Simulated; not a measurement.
## YTl: competing structures

All numbers below come from DFT PBE, scalar-relativistic, plane waves, PAW. Settings: cutoff 420 eV, Γ-centred meshes no coarser than 0.19 Å⁻¹ for metals and 0.3 Å⁻¹ for insulators (2π included), Gaussian smearing.

These are static lattice energies at zero pressure. The comparison covers the computed candidates alone. The k mesh leaves about 4 meV/atom of noise in metals. Spin–orbit coupling is left out. No run is spin-polarised.

```tsv
#	started from	space group	atoms	V (Å³/atom)	ΔE (meV/atom)	gap on mesh (eV)
1	database cell	Pm-3m (No. 221)	2	27.5	0	0.00
2	CuAu (L1_0) type	P4/mmm (No. 123)	2	27.4	3	0.00
3	rock salt type	Fm-3m (No. 225)	2	30.9	279	0.00
4	NaTl (B32) type	Fd-3m (No. 227)	4	29.8	511	0.00
5	hexagonal BN type, changed	P6_3/mmc (No. 194)	4	38.6	632	0.00
```

The first two are tied within the noise. The first: Space group Pm-3m (No. 221), cubic, a = 3.803 Å. Y is coordinated by 8 Tl at 3.29 Å and 6 Y at 3.80 Å; Tl is coordinated by 8 Y at 3.29 Å and 6 Tl at 3.80 Å. Its energy against the elements is -0.38 eV/atom. Energies over the elements count from the lowest elemental structures computed at the same level, with no empirical corrections.

```xyz
2
Lattice="3.8026 0.0000 0.0000 0.0000 3.8026 0.0000 0.0000 0.0000 3.8026" Properties=species:S:1:pos:R:3 pbc="T T T"
Y     1.9013    1.9013    1.9013
Tl    0.0000    0.0000    0.0000
```

The second: Space group P4/mmm (No. 123), tetragonal, a = 3.595 Å, c = 4.237 Å. Y is coordinated by 8 Tl at 3.31 Å, 4 Y at 3.59 Å and 2 Y at 4.24 Å (next Y at 5.08 Å); around Tl lie 8 Y at 3.31 Å, 4 Tl at 3.59 Å and 2 Tl at 4.24 Å (next Tl at 5.08 Å).

Run times: 10 of the runs behind this (inputs of 2 to 4 atoms) took 4.9 s to 1.8 min of wall time each (median 17 s), on 1 to 2 threads of Arm Neoverse V1 or Intel Xeon 6975P-C (Granite Rapids), where recorded. Launch command of the longest: `dft run input.yaml --threads 1 --pin off --max-ram 2560MiB --backend cpu --events-out ev --progress --plain --runs-dir out`. Some hosts were shared, so the times are rough. The program was a development build.
